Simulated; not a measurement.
# H₂O (singlet): one geometry, many settings at distance O1–H2 = 3.309 Å

What do other methods and options give for H₂O (singlet) at this geometry, and how long do they take?

Method: the settings change from run to run; program: unnamed code, Gaussian basis.

28 further runs of the same task are left out: 1 for a mislabelled method, 21 that didn't finish, 6 set aside as unsound or not needed.

## 1. The geometry

The geometry derives from a PBE0/def2-TZVP stationary point (not a proven minimum). One bond is set to the value named and the two fragments are kept rigid.

3 atoms, charge 0, spin multiplicity 1.

Atoms are counted from 1 here; the program's logs count them from 0.

Bond lengths: O1–H3 0.960 Å.

As a file:

```xyz
3
charge 0, multiplicity 1
O     0.0000   -0.1453    0.1043
H     0.0000    1.8677   -2.5219
H     0.0000    0.4384    0.8659
```

## 2. BCCD on RHF/6-31G

in.yaml

```yaml
crystal:
  periodic: [false, false, false]
  atoms:
    - {symbol: O, position_ang: [0.000000, -0.145286, 0.104329]}
    - {symbol: H, position_ang: [0.000000, 1.867738, -2.521926]}
    - {symbol: H, position_ang: [0.000000, 0.438442, 0.865879]}
basis:
  gaussian: {orbitals: 6-31G}
magnetization: {spin_polarized: false}
hamiltonian: {pseudopotentials: {relativity: scalar}}
correlation: {method: bccd, electrons: all}
```

The run is started by

```bash
$ dft run in.yaml --threads 1 --pin off --events-out ev --progress --plain --max-ram 2393MiB
```

Standard output, cut to the lines that bear on the results:

```text
Functional definition: HF
  name "HF"
  cite "Fock, Z. Phys. 61, 126 (1930) doi:10.1007/BF01340294"
  parent pbe
[...]
140 factors; integrals over basis functions are off by at most 3.3e-4 eV
[...]
mean field -2059.14850784 eV, -75.6723119223 hartree, gradient 1.9e-6 eV, S^2 0.000000; 8 other end points of the search recorded, 0 dependent functions left out; unrestricted orbitals would lower it
determinant -2059.14850784 eV, -75.6723119223 hartree, with singles and doubles -2066.72258650 eV, -75.9506541789 hartree
determinant -2058.09258530 eV, -75.6335074844 hartree, with singles and doubles -2066.22625398 eV, -75.9324142954 hartree
determinant -2059.14850784 eV, -75.6723119223 hartree, with singles and doubles -2068.00079727 eV, -75.9976275585 hartree
determinant -2058.09258530 eV, -75.6335074844 hartree, with singles and doubles -2067.99229244 eV, -75.9973150117 hartree
[...]
unrestricted determinant -2065.62772988 eV, -75.9104189403 hartree, S^2 1.0025
reference -2059.14850784 eV, -75.6723119223 hartree; 5, 5 occupied and 8, 8 virtual orbitals, 140 factors
second order -8.31629315 eV of doubles, -0.00000000 eV of singles
cycle   1  -8.90163240 eV  change   -4.9e-2 eV  update   8.3e-2
[...]
cycle  15  -8.86228789 eV  change   -1.7e-6 eV  update   3.0e-7
WARN: the results are in doubt because among natural orbitals full CI differs from the method by -0.181 eV
Total energy: -2068.01079573 eV, -75.9979949951 hartree
Relativity: scalar
In doubt: among natural orbitals full CI differs from the method by -0.181 eV
```

Wall time 0.45 s (1 thread of Intel Xeon Platinum 8488C, shared host).

From the report: correlation -8.8623 eV; largest double amplitude 0.88. Mind the lines of doubt at the end of the log.

## 3. CASSCF(2,3)/def2-mTZVP

in.yaml

```yaml
crystal:
  periodic: [false, false, false]
  atoms:
    - {symbol: O, position_ang: [0.000000, -0.145286, 0.104329]}
    - {symbol: H, position_ang: [0.000000, 1.867738, -2.521926]}
    - {symbol: H, position_ang: [0.000000, 0.438442, 0.865879]}
basis:
  gaussian: {orbitals: def2-mTZVP}
correlation: {active_space: {window: {electrons: 2, orbitals: 3}, states: [{multiplicity: 1, weights: [1, 1, 1]}]}}
```

Launched as before.

Standard output, cut to the lines that bear on the results:

```text
Functional definition: HF
  name "HF"
  cite "Fock, Z. Phys. 61, 126 (1930) doi:10.1007/BF01340294"
  parent pbe
[...]
446 factors; integrals over basis functions are off by at most 2.0e-7 eV
[...]
mean field -2059.59783952 eV, -75.6888245567 hartree, gradient 2.9e-6 eV, S^2 0.000000; 10 other end points of the search recorded, 0 dependent functions left out
reference -2059.59783952 eV, -75.6888245567 hartree; 5, 5 occupied and 25, 25 virtual orbitals, 446 factors
state -2065.12596008 eV, -75.8919792403 hartree
state -2054.57247733 eV, -75.5041459025 hartree
state -2054.02509555 eV, -75.4840299931 hartree
Total energy: -2057.90784432 eV, -75.6267183786 hartree
```

It took 0.6 s on 1 thread of Intel Xeon Platinum 8488C, shared host.

From the report: 9 determinants; active occupations (of the averaged states) 1.01, 0.75, 0.24.

## 4. CCSDT(Q) on RHF/6-31G

in.yaml

```yaml
crystal:
  periodic: [false, false, false]
  atoms:
    - {symbol: O, position_ang: [0.000000, -0.145286, 0.104329]}
    - {symbol: H, position_ang: [0.000000, 1.867738, -2.521926]}
    - {symbol: H, position_ang: [0.000000, 0.438442, 0.865879]}
basis:
  gaussian: {orbitals: 6-31G}
magnetization: {spin_polarized: false}
hamiltonian: {pseudopotentials: {relativity: scalar}}
correlation: {method: ccsdt_q, electrons: outside_noble_gas}
output: {forces: true}
```

Launched as before.

Standard output, cut to the lines that bear on the results:

```text
Functional definition: HF
  name "HF"
  cite "Fock, Z. Phys. 61, 126 (1930) doi:10.1007/BF01340294"
  parent pbe
[...]
211 factors; integrals over basis functions are off by at most 1.1e-7 eV
[...]
mean field -2059.14850504 eV, -75.6723118192 hartree, gradient 1.9e-6 eV, S^2 0.000000; 8 other end points of the search recorded, 0 dependent functions left out; unrestricted orbitals would lower it
determinant -2059.14850504 eV, -75.6723118192 hartree, with singles and doubles -2066.70015757 eV, -75.9498299310 hartree
determinant -2058.09257793 eV, -75.6335072135 hartree, with singles and doubles -2066.20396713 eV, -75.9315952686 hartree
determinant -2059.14850504 eV, -75.6723118192 hartree, with singles and doubles -2067.97934116 eV, -75.9968390610 hartree
determinant -2058.09257793 eV, -75.6335072135 hartree, with singles and doubles -2067.97126516 eV, -75.9965422732 hartree
[...]
unrestricted determinant -2065.62772421 eV, -75.9104187320 hartree, S^2 1.0025
1 core orbitals not correlated: weight in the atoms' cores, before any rotation towards them, 1.000 or more for the frozen orbitals, at most 0.000 for the correlated occupied ones
reference -2059.14850504 eV, -75.6723118192 hartree; 4, 4 occupied and 8, 8 virtual orbitals, 211 factors
second order -8.28907544 eV of doubles, -0.00000000 eV of singles
cycle   1  -5.32044845 eV  change    -1.4e0 eV  update   1.4e-1
[...]
cycle  29  -9.14916708 eV  change    2.9e-7 eV  update   2.9e-8
perturbative correction -0.02192799 eV, -0.0008058386 hartree
WARN: these amplitudes may be one of several solutions (largest doubles amplitude 0.94, level shift 14.60 eV)
[...]
Total energy: -2068.31960010 eV, -76.0093433464 hartree
Relativity: scalar
Atom 0 at     0.000000    -0.145286     0.104329 Å, force     0.000000    -1.086039    -1.468601 eV/Å
Atom 1 at     0.000000     1.867738    -2.521926 Å, force     0.000000    -0.026402     0.041455 eV/Å
Atom 2 at     0.000000     0.438442     0.865879 Å, force     0.000000     1.112441     1.427146 eV/Å
Dipole moment:    -0.000000     0.256415     0.341383 e Å
```

It took 1.5 s on 1 thread of Intel Xeon Platinum 8488C, shared host.

From the report: correlation -9.1711 eV; T1 0.051; largest double amplitude 0.94. The report flags that the cluster equations may have other roots.

## 5. CCSDT/6-31G

in.yaml: that of step 4 with these lines changed.

```diff
@@ -9,4 +9,3 @@
 magnetization: {spin_polarized: false}
-hamiltonian: {pseudopotentials: {relativity: scalar}}
-correlation: {method: ccsdt_q, electrons: outside_noble_gas}
-output: {forces: true}
+hamiltonian: {xc: {name: r2SCAN}}
+correlation: {method: ccsdt, electrons: valence}
```

Same command.

Standard output, cut to the lines that bear on the results:

```text
Functional definition: r2SCAN
  name "r2SCAN"
  cite "Furness, Kaplan, Ning, Perdew & Sun, J. Phys. Chem. Lett. 11, 8208 (2020) doi:10.1021/acs.jpclett.0c02405"
  cite "Furness, Kaplan, Ning, Perdew & Sun, J. Phys. Chem. Lett. 11, 9248 (2020) doi:10.1021/acs.jpclett.0c03077"
  parent r2scan
[...]
211 factors; integrals over basis functions are off by at most 1.1e-7 eV
[...]
mean field -2070.45034158 eV, -76.0876466514 hartree, gradient 6.3e-6 eV, S^2 0.000000; 5 other end points of the search recorded, 0 dependent functions left out; unrestricted orbitals would lower it
[...]
unrestricted determinant -2064.29598149 eV, -75.8614780896 hartree, S^2 1.0024
1 core orbitals not correlated: weight in the atoms' cores, before any rotation towards them, 1.000 or more for the frozen orbitals, at most 0.000 for the correlated occupied ones
reference -2057.55382383 eV, -75.6137083656 hartree; 4, 4 occupied and 8, 8 virtual orbitals, 211 factors
second order -9.16307950 eV of doubles, -0.22512673 eV of singles
cycle   1  -5.64200498 eV  change    -1.4e0 eV  update   1.3e-1
[...]
cycle  31  -9.40274580 eV  change    2.9e-7 eV  update   2.9e-8
WARN: these amplitudes may be one of several solutions (largest doubles amplitude 0.93, level shift 15.76 eV)
Total energy: -2066.95656963 eV, -75.9592529003 hartree
```

It took 1.4 s on 1 thread of Intel Xeon Platinum 8488C, shared host.

From the report: correlation -9.4027 eV; T1 0.035; largest double amplitude 0.93. The orbitals are Kohn-Sham ones, so correlation energy and T1 don't compare with those on Hartree-Fock orbitals. The report flags that the cluster equations may have other roots.

## 6. CCSDTQ on UHF/6-31G

in.yaml: that of step 5 with these lines changed.

```diff
@@ -8,4 +8,3 @@
   gaussian: {orbitals: 6-31G}
-magnetization: {spin_polarized: false}
-hamiltonian: {xc: {name: r2SCAN}}
-correlation: {method: ccsdt, electrons: valence}
+magnetization: {spin_polarized: true, initial_magnetization: 0}
+correlation: {method: ccsdtq, electrons: all}
```

The command is unchanged.

Standard output, cut to the lines that bear on the results:

```text
Functional definition: HF
  name "HF"
  cite "Fock, Z. Phys. 61, 126 (1930) doi:10.1007/BF01340294"
  parent pbe
[...]
211 factors; integrals over basis functions are off by at most 1.1e-7 eV
[...]
mean field -2064.29598149 eV, -75.8614780897 hartree, gradient 4.4e-10 eV, S^2 1.002446; 14 other end points of the search recorded, 0 dependent functions left out
determinant -2064.29598149 eV, -75.8614780897 hartree, with singles and doubles -2066.97232829 eV, -75.9598320206 hartree
determinant -2064.29205007 eV, -75.8613336127 hartree, with singles and doubles -2066.96849786 eV, -75.9596912549 hartree
determinant -2064.29598149 eV, -75.8614780897 hartree, with singles and doubles -2066.97248329 eV, -75.9598377167 hartree
determinant -2064.29205007 eV, -75.8613336127 hartree, with singles and doubles -2066.96859146 eV, -75.9596946945 hartree
determinant -2057.81916952 eV, -75.6234596400 hartree, with singles and doubles -2065.39136026 eV, -75.9017325171 hartree
reference -2064.29598149 eV, -75.8614780897 hartree; 5, 5 occupied and 8, 8 virtual orbitals, 211 factors
second order -2.41613882 eV of doubles, -0.00000000 eV of singles
cycle   1  -2.58410996 eV  change   -1.7e-1 eV  update   3.0e-2
[...]
cycle  30  -2.70517224 eV  change   -5.9e-9 eV  update   1.9e-7
WARN: these amplitudes may be one of several solutions (largest doubles amplitude 0.75, level shift 0.00 eV)
Total energy: -2067.00115373 eV, -75.9608913359 hartree
```

It took 56 s on 1 thread of Intel Xeon Platinum 8488C, shared host; peak memory 0.26 GiB.

From the report: ⟨S²⟩ of the determinant 1.002 (pure singlet: 0.00); correlation -2.7052 eV; T1 0.011; largest double amplitude 0.75. The determinant is far from a pure spin state, so its energy mixes those of several spin states (harmless only where they are near-degenerate, as at dissociation). The report flags that the cluster equations may have other roots.

## 7. The runs in one table

Where basis and cores are those of an earlier FCI/6-31G run (-2066.9789 eV), and the state is the same kind, the miss against it is given. † marks a result that the program doubts.

| level | correlated | functions | energy (eV) | from FCI (meV) | time |
| --- | --- | --- | --- | --- | --- |
| BCCD on RHF/6-31G (relativity set) † | all | 13 | -2068.0108 |  | 0.45 s |
| CASSCF(2,3)/def2-mTZVP (mean of several states) |  | 30 | -2057.9078 |  | 0.6 s |
| CCSDT(Q) on RHF/6-31G (relativity set) † | outside noble gas | 13 | -2068.3196 |  | 1.5 s |
| CCSDT/6-31G (on r2SCAN orbitals) † | valence | 13 | -2066.9566 | 22.3 | 1.4 s |
| CCSDTQ on UHF/6-31G † | all | 13 | -2067.0012 |  | 56 s |

## 8. Summary of results

```
quantity                                         value
    runs                                             5
quickest  BCCD on RHF/6-31G (relativity set) †, 0.45 s
 slowest                   CCSDTQ on UHF/6-31G †, 56 s
```

What this shows: Total energies in different bases, with other cores or another treatment of relativity can't be set against each other. CCSDTQ on UHF/6-31G † took 123 times as long as BCCD on RHF/6-31G (relativity set) †; the jobs differ in more than the method. Cores frozen from Kohn-Sham orbitals shift the total energy.
